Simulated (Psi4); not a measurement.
# CHCl3 (SMILES ClC(Cl)Cl) at SVWN5/6-311+G(d,p)

Aim: the energy change on altering one bond length of CHCl3 at SVWN5/6-311+G**, from 2 runs. 

The calculation is run with Psi4 1.11.

**The experiment to reproduce.**

From NIST CCCBDB, for the gas: dipole moment 1.01 D.

The runs below are set against these values where they give the same quantity.

## 1. The system as given

CHCl3: 5 atoms, total charge 0, spin state singlet. SMILES: `ClC(Cl)Cl`. The coordinates come from a PBE0-D4/def2-TZVP relaxation.

Bond lengths: Cl1–C2 1.759 Å, C2–Cl3 1.759 Å, C2–Cl4 1.759 Å, C2–H5 1.085 Å. Angles: Cl1–C2–Cl3 111.2°, Cl1–C2–Cl4 111.2°, Cl3–C2–Cl4 111.1°, Cl1–C2–H5 107.7°, Cl3–C2–H5 107.7°, Cl4–C2–H5 107.7°.

## 2. Energy and forces at SVWN5/6-311+G(d,p)

Contents of calc.py:

```python
import psi4

psi4.set_memory(2200000000)
psi4.set_num_threads(1)
psi4.set_output_file('chcl3.out', False)

molecule = psi4.geometry("""
0 1
Cl
C 1 1.759017
Cl 2 1.759099 1 111.15337
Cl 2 1.759093 1 111.15318 3 124.3709
H 2 1.084562 1 107.73859 4 117.81473
symmetry c1
no_reorient
no_com
""")

options = {'basis': '6-311+G**', 'puream': True, 'e_convergence': 1e-09, 'd_convergence': 1e-08, 'scf_type': 'pk', 'dft_radial_points': 99, 'dft_spherical_points': 590}
psi4.set_options(options)

e, wfn = psi4.gradient('scf', dft_functional={"name": "SVWN5", "x_functionals": {"LDA_X": {}}, "c_functionals": {"LDA_C_VWN": {}}}, molecule=molecule, return_wfn=True)
psi4.oeprop(wfn, 'MULLIKEN_CHARGES', 'QUADRUPOLE', 'MAYER_INDICES', title='SCF')
print('gradient / Eh bohr^-1')
print(e.np.round(6))
print(f'energy = {wfn.energy():.10f} Eh')
```

Started as:

```console
$ python calc.py
```

chcl3.out:

```text
[...]
  Running in c1 symmetry.
[...]
  Nuclear repulsion =  264.654438416684400
[...]
  Multiplicity = 1
[...]
  Nalpha       = 29
  Nbeta        = 29
[...]
    Number of basis functions: 118
[...]
   @RKS iter   1: -1414.40261488870260    2.14488e-01   4.91209e-03 DIIS/ADIIS
[...]
   @RKS iter  11: -1414.55679188845670   -9.09495e-13   4.84702e-09 DIIS
[...]
  @RKS Final Energy: -1414.55679188845670
   => Energetics <=
    Nuclear Repulsion Energy =            264.6544384166843997
    One-Electron Energy =               -2483.8686230593598339
    Two-Electron Energy =                 890.1999648909879852
    DFT Exchange-Correlation Energy =     -85.5425721367693654
    Empirical Dispersion Energy =           0.0000000000000000
    VV10 Nonlocal Energy =                  0.0000000000000000
    Total Energy =                      -1414.5567918884567007
[...]
  -Total Gradient:
     Atom            X                  Y                   Z
    ------   -----------------  -----------------  -----------------
       1        0.000511787599    -0.000266846200     0.003278955439
       2       -0.005508890185     0.002910267645     0.001965453195
       3        0.000512113527     0.002949020212    -0.001424450585
       4       -0.002145376405    -0.002088099692    -0.001427374707
       5        0.006626841610    -0.003496207205    -0.002389232334
[...]
 Multipole Moments:
 ------------------------------------------------------------------------------------
     Multipole            Electronic (a.u.)      Nuclear  (a.u.)        Total (a.u.)
 ------------------------------------------------------------------------------------
 L = 1.  Multiply by 2.5417464519 to convert [e a0] to [Debye]
 Dipole X            :          1.0015015           -1.3838614           -0.3823599
 Dipole Y            :         -0.5283455            0.7300744            0.2017288
 Dipole Z            :         -0.3623014            0.5003798            0.1380784
 Magnitude           :                                                    0.4538273
 L = 2.  Multiply by 1.3450342976 to convert [e a0^2] to [Debye ang]
 Quadrupole XX       :       -116.4537446           84.2422116          -32.2115330
 Quadrupole XY       :        -90.9981896           90.4213017           -0.5768879
[...]
  Mulliken Charges: (a.u.)
   Center  Symbol    Alpha    Beta     Spin     Total
       1    CL     8.37717  8.37717  0.00000  0.24566
       2     C     3.55295  3.55295  0.00000 -1.10590
       3    CL     8.37721  8.37721  0.00000  0.24558
       4    CL     8.37721  8.37721  0.00000  0.24559
       5     H     0.31546  0.31546  0.00000  0.36907
   Total alpha = 29.00000, Total beta = 29.00000, Total charge = -0.00000
  Mayer Bond Indices:
[...]
```

Standard output:

```text
gradient / Eh bohr^-1
[[ 0.000512 -0.000267  0.003279]
 [-0.005509  0.00291   0.001965]
 [ 0.000512  0.002949 -0.001424]
 [-0.002145 -0.002088 -0.001427]
 [ 0.006627 -0.003496 -0.002389]]
energy = -1414.5567918885 Eh
```

Run time: 15 s. Hardware: 1 thread of AMD EPYC 9R45 (Zen 5), shared host; peak memory 0.68 GiB.

## 3. The distorted shape, same level

Contents of job.in:

```
memory 2.2 GB

molecule molecule1 {
  0 1
  Cl
  C 1 R2
  Cl 2 R3 1 A3
  Cl 2 R4 1 A4 3 D4
  H 2 R5 1 A5 3 D5

  R2 = 1.759017
  R3 = 1.759099
  A3 = 111.15337
  R4 = 3.1664
  A4 = 111.15318
  D4 = 124.37091
  R5 = 1.084562
  A5 = 107.73859
  D5 = -117.81437
  symmetry c1
  no_reorient
  no_com
}

set {
  basis 6-311+G**
  puream true
  e_convergence 1e-09
  d_convergence 1e-08
  scf_type pk
  dft_radial_points 99
  dft_spherical_points 590
}

e, wfn = gradient("scf", dft_functional={"name": "SVWN5", "x_functionals": {"LDA_X": {}}, "c_functionals": {"LDA_C_VWN": {}}}, return_wfn=True)
oeprop(wfn, "QUADRUPOLE", "MULLIKEN_CHARGES", "DIPOLE", title="SCF")
print_variables()
```

Started as:

```console
$ psi4 job.in job.out -n 1
```

job.out:

```text
[...]
  Running in c1 symmetry.
[...]
  Nuclear repulsion =  218.107434180851897
[...]
  Multiplicity = 1
[...]
  Nalpha       = 29
  Nbeta        = 29
[...]
    Number of basis functions: 118
[...]
   @RKS iter   1: -1414.17402726332762   -7.61607e-03   5.56784e-03 DIIS/ADIIS
[...]
   @RKS iter  19: -1414.44017799591575   -2.27374e-13   1.90134e-09 DIIS
[...]
  @RKS Final Energy: -1414.44017799591575
   => Energetics <=
    Nuclear Repulsion Energy =            218.1074341808518966
    One-Electron Energy =               -2390.4450096688110534
    Two-Electron Energy =                 843.2243859798443282
    DFT Exchange-Correlation Energy =     -85.3269884878012022
    Empirical Dispersion Energy =           0.0000000000000000
    VV10 Nonlocal Energy =                  0.0000000000000000
    Total Energy =                      -1414.4401779959157466
[...]
  -Total Gradient:
     Atom            X                  Y                   Z
    ------   -----------------  -----------------  -----------------
       1       -0.011829368071    -0.008995708102    -0.028013653928
       2        0.005322801474     0.042681200723     0.029225353244
       3       -0.011831114589    -0.029384802704     0.001728313893
       4        0.022902083966     0.015358554713     0.010526906095
       5       -0.004548620775    -0.019666057458    -0.013471585793
[...]
 Multipole Moments:
 ------------------------------------------------------------------------------------
     Multipole            Electronic (a.u.)      Nuclear  (a.u.)        Total (a.u.)
 ------------------------------------------------------------------------------------
 L = 1.  Multiply by 2.5417464519 to convert [e a0] to [Debye]
 Dipole X            :          0.0548682           -1.7944449           -1.7395767
 Dipole Y            :         -1.5278208            0.4492480           -1.0785728
 Dipole Z            :         -1.0472823            0.3079047           -0.7393776
 Magnitude           :                                                    2.1762642
 L = 2.  Multiply by 1.3450342976 to convert [e a0^2] to [Debye ang]
 Quadrupole XX       :       -296.2731684          262.6068198          -33.6663485
 Quadrupole XY       :       -245.3002469          242.7743209           -2.5259260
[...]
  Mulliken Charges: (a.u.)
   Center  Symbol    Alpha    Beta     Spin     Total
       1    CL     8.33647  8.33647  0.00000  0.32706
       2     C     3.34311  3.34311  0.00000 -0.68623
       3    CL     8.33651  8.33651  0.00000  0.32698
       4    CL     8.64609  8.64609  0.00000 -0.29217
       5     H     0.33782  0.33782  0.00000  0.32436
   Total alpha = 29.00000, Total beta = 29.00000, Total charge =  0.00000
  Variable Map:
  ----------------------------------------------------------------------------
  "CURRENT ENERGY"              =>   -1414.440177995916
[...]
```

Run time: 17 s. Hardware: 1 thread of AMD EPYC 9R45 (Zen 5), shared host; peak memory 0.67 GiB.

## 4. What came out

Level: SVWN5/6-311+G**.

| quantity | value |
| --- | --- |
| first shape: total energy | -1414.55679 Eh |
| first shape: dipole moment | 1.15 D |
| first shape: HOMO energy | -7.68 eV |
| first shape: LUMO energy | -2.21 eV |
| first shape: HOMO–LUMO gap | 5.47 eV |
| first shape: largest force on an atom | 0.404 eV/Å |
| distorted shape: total energy | -1414.44018 Eh |
| distorted shape: dipole moment | 5.53 D |
| distorted shape: HOMO energy | -6.64 eV |
| distorted shape: LUMO energy | -6.40 eV |
| distorted shape: HOMO–LUMO gap | 0.25 eV |
| distorted shape: largest force on an atom | 2.674 eV/Å |
| energy change with the C2–Cl4 bond stretched from 1.759 to 3.166 Å | 3.173 eV |

What this shows: One bond (distorted shape) is far stretched, which a spin-restricted single reference describes badly; a broken-symmetry solution may lie lower. With the C2–Cl4 bond stretched from 1.759 to 3.166 Å the energy rises by 3.17 eV (73 kcal/mol). The first shape isn't relaxed at this level, so the change isn't measured from a minimum. A restricted reference can't describe the breaking bond well at this length. The largest force (first shape) is 0.40 eV/Å: the shape isn't a stationary point for this species at this level. Mulliken charges (first shape) run from -1.11 on C2 to +0.37 on H5; in a basis this large or diffuse they mean little. Experiment gives 1.01 D for the dipole moment (NIST CCCBDB), so the computed value is 0.14 D (14 %) too high. Mulliken charges (distorted shape) run from -0.69 on C2 to +0.33 on Cl1; in a basis this large or diffuse they mean little.
